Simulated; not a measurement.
ZnCu (CsCl type, Pm-3m), DFT-LDA with PAW potentials, all energies at zero smearing, with the estimated change up to a 700 eV cutoff added, with one set of potentials and settings (totals compare only within such a set). Cell of 2 atoms (1 Zn, 1 Cu): -9802.199 eV.

| element | reference phase | E (eV/atom) |
|---|---|---|
| Zn | P6_3/mmc, 2 atoms in the cell | -3246.2618 |
| Cu | Fm-3m, 1 atoms in the cell | -6555.7242 |

Formation energy per atom, worked out: (-9802.199 − 1×(-3246.2618) − 1×(-6555.7242))/2 = -0.107 eV/atom (-10 kJ per mol of atoms), at 0 K, without zero-point energy or fitted corrections.

Measured, for comparison: ΔH_f (eV/atom) -0.12 [temperature not stated; as given in Niraj K. Nepal, Santosh Adhikari, Bimal Neupane et al., Physical review. B. (2020), arXiv:2007.11150] against -0.11. The calculation is for a static lattice.

Symmetry was held in the LDA relaxation; of distortions, only those at the zone centre were tested. No spin polarisation was allowed. The references are the lowest solids computed at this level, not always the standard phases.

Potentials: the later of the program's two PAW sets.
